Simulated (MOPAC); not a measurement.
Job for MOPAC: PM3 on CHN (SMILES C#N).

```
PM3 1SCF PRECISE CHARGE=0 THREADS=1
CHN

C      0.74139717 1    -0.29308943 1     3.26494928 1
N      0.41955755 1    -0.06061317 1     2.19616748 1
H      1.04290311 1    -0.51052547 1     4.26594809 1
```

The log:

```
*******************************************************************************
 **                                                                           **
 **                              MOPAC v23.2.5                                **
 **                                                                           **
 *******************************************************************************
 ** MOPAC's Digital Object Identifier: https://doi.org/10.5281/zenodo.6511958 **
 **                                                                           **
 ** Please cite the open-source release paper for use of this MOPAC version:  **
 ** J. E. Moussa and J. J. P. Stewart (2026)                                  **
 ** MOPAC: An open-source semiempirical molecular orbital program             **
 ** J. Open Source Softw., 11(119), 8025, https://doi.org/10.21105/joss.08025 **
 *******************************************************************************

                              PM3 CALCULATION RESULTS

 *******************************************************************************
 *  PM3        - The PM3 Hamiltonian to be used
 *
 *
 *
 *                 CHARGE ON SYSTEM = 0
 *
 *
 *
 *  PRECISE    - TIGHTER CRITERIA TO BE USED
 *  1SCF       - DO 1 SCF AND THEN STOP
 *  THREADS=1  - MULTI-THREADING NOT USED
 *  T=         - A TIME OF 172800.0 SECONDS REQUESTED
 *  DUMP=N     - RESTART FILE WRITTEN EVERY 7200.0 SECONDS REQUESTED
 *******************************************************************************
PM3 1SCF PRECISE CHARGE=0 THREADS=1
 CHN

   ATOM   CHEMICAL          X               Y               Z
  NUMBER   SYMBOL      (ANGSTROMS)     (ANGSTROMS)     (ANGSTROMS)

     1       C          0.74139717  *  -0.29308943  *   3.26494928  *
     2       N          0.41955755  *  -0.06061317  *   2.19616748  *
     3       H          1.04290311  *  -0.51052547  *   4.26594809  *



          CARTESIAN COORDINATES

    NO.       ATOM           X           Y           Z

     1         C          0.7414     -0.2931      3.2649
     2         N          0.4196     -0.0606      2.1962
     3         H          1.0429     -0.5105      4.2659

  H: (PM3): J. J. P. STEWART, J. COMP. CHEM. 10, 209 (1989).
  C: (PM3): J. J. P. STEWART, J. COMP. CHEM. 10, 209 (1989).
  N: (PM3): J. J. P. STEWART, J. COMP. CHEM. 10, 209 (1989).

           Empirical Formula: C H N  =     3 atoms



      MOLECULAR POINT GROUP   :   C*v


      RHF CALCULATION, NO. OF DOUBLY OCCUPIED LEVELS = 5


 -------------------------------------------------------------------------------
 PM3 1SCF PRECISE CHARGE=0 THREADS=1
 CHN



     1SCF WAS SPECIFIED, SO BFGS WAS NOT USED
     SCF FIELD WAS ACHIEVED


                              PM3 CALCULATION
                                                       MOPAC v23.2.5 Linux




          FINAL HEAT OF FORMATION =         33.32201 KCAL/MOL =     139.41930 KJ/MOL


          COSMO AREA              =         60.92 SQUARE ANGSTROMS
          COSMO VOLUME            =         43.07 CUBIC ANGSTROMS

          IONIZATION POTENTIAL    =         12.588009 EV
          HOMO LUMO ENERGIES (EV) =        -12.588  1.579
          NO. OF FILLED LEVELS    =          5
          MOLECULAR WEIGHT        =         27.0256         POINT GROUP:  C*v

          MOLECULAR DIMENSIONS (Angstroms)

            Atom       Atom       Distance
            H     3    N     2     2.20793
            C     1    N     2     0.00016
            H     3    C     1     0.00000


          SCF CALCULATIONS        =          1





   ATOM   CHEMICAL          X               Y               Z
  NUMBER   SYMBOL      (ANGSTROMS)     (ANGSTROMS)     (ANGSTROMS)

     1       C          0.74139717  *  -0.29308943  *   3.26494928  *
     2       N          0.41955755  *  -0.06061317  *   2.19616748  *
     3       H          1.04290311  *  -0.51052547  *   4.26594809  *

                             CARTESIAN COORDINATES

   1    C        0.741397170    -0.293089430     3.264949280
   2    N        0.419557550    -0.060613170     2.196167480
   3    H        1.042903110    -0.510525470     4.265948090


           Empirical Formula: C H N  =     3 atoms



      MOLECULAR POINT GROUP   :   C*v


                  EIGENVALUES
 -31.52006 -19.82656 -13.44478 -13.44478 -12.58801   1.57939   1.57939   2.12905
   6.51911


              NET ATOMIC CHARGES AND DIPOLE CONTRIBUTIONS

  ATOM NO.   TYPE          CHARGE      No. of ELECS.   s-Pop       p-Pop
    1          C          -0.161156        4.1612     1.27631     2.88485
    2          N          -0.064266        5.0643     1.73988     3.32439
    3          H           0.225422        0.7746     0.77458
 DIPOLE           X         Y         Z       TOTAL
 POINT-CHG.     0.426    -0.307     1.414     1.508
 HYBRID         0.328    -0.237     1.089     1.162
 SUM            0.754    -0.544     2.503     2.670


          ATOMIC ORBITAL ELECTRON POPULATIONS

     Atom    s        px        py        pz
    1  C   1.27631   0.95509   0.95411   0.97565
    2  N   1.73988   1.06159   1.05458   1.20822
    3  H   0.77458

 **********************
 *                    *
 * JOB ENDED NORMALLY *
 *                    *
 **********************




 == MOPAC DONE ==
```

The run finished.

Cost: roughly 0.03 core-seconds.
